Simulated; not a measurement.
**BH− (doublet): inputs that go wrong at distance B1–H2 = 1.531 Å**

1 input is run for BH− (doublet) as typed; the log has to tell whether the result can be used and what must change.

The runs use an electronic-structure code, Gaussian basis; the settings change from run to run.

17 further runs of the same task are left out: 14 that didn't finish, 3 set aside as unsound or not needed.

**1. The system**

The geometry derives from a PBE0/def2-TZVPD stationary point (not a proven minimum). One bond is set to the value named and the two fragments are kept rigid.

2 atoms, charge -1, spin multiplicity 2.

Atoms are counted from 1 here; the program's logs count them from 0.

No contacts short enough for the rule that draws bonds.

**2. Attempt 1**

in.yaml

```yaml
crystal:
  periodic: [false, false, false]
  atoms:
    - {symbol: B, position_ang: [0.000000, 0.000000, 0.000000]}
    - {symbol: H, position_ang: [0.000000, 0.000000, 1.531000]}
basis:
  gaussian: {orbitals: aug-cc-pVDZ}
total_charge: -1
magnetization: {spin_polarized: false, initial_magnetization: 1}
correlation: {active_space: {ras: {orbitals: [2, 1, 28], electrons: 25, max_holes: 2, max_particles: 2}, fixed_orbitals: true}}
output: {forces: true}
```

The run is started by

```console
$ dft run in.yaml --threads 1 --pin off --events-out ev --progress --plain --max-ram 2393MiB
```

Log:

```text
Functional definition: HF
  name "HF"
  cite "Fock, Z. Phys. 61, 126 (1930) doi:10.1007/BF01340294"
  parent pbe
  exchange = exact_x
  correlation = 0
315 factors; integrals over basis functions are off by at most 1.2e-3 eV
mean field evaluation 1: about -680.6024 eV, gradient 1.4e1 eV
mean field evaluation 2: about -680.6026 eV, gradient 1.4e1 eV
mean field evaluation 4: about -682.7422 eV, gradient 2.2e0 eV
mean field evaluation 8: about -682.8506 eV, gradient 1.8e-1 eV
mean field evaluation 16: about -680.2638 eV, gradient 3.9e-2 eV
mean field evaluation 32: about -682.6622 eV, gradient 2.6e0 eV
mean field evaluation 64: about -682.8030 eV, gradient 1.5e0 eV
mean field -682.85127110 eV, -25.0943213597 hartree, gradient 2.3e-6 eV, S^2 0.750000; 7 other end points of the search recorded, 0 dependent functions left out
reference -682.85127110 eV, -25.0943213597 hartree; 4, 3 occupied and 28, 29 virtual orbitals, 315 factors
Error: 25 electrons in 31 orbitals form no window around the highest filled level of the reference
```

Wall time 0.21 s (1 thread of Arm Neoverse V2, shared host).

Diagnosis: The run stopped with an error. The electron count of the restricted space is wrong. Fix: count the correlated electrons again.

**3. Summary**

| attempt | level | ended | cause | time |
| --- | --- | --- | --- | --- |
| 1 | CISD/aug-cc-pVDZ | stopped by an error | the electron count of the restricted space is wrong | 0.21 s |

1 stopped by an error.
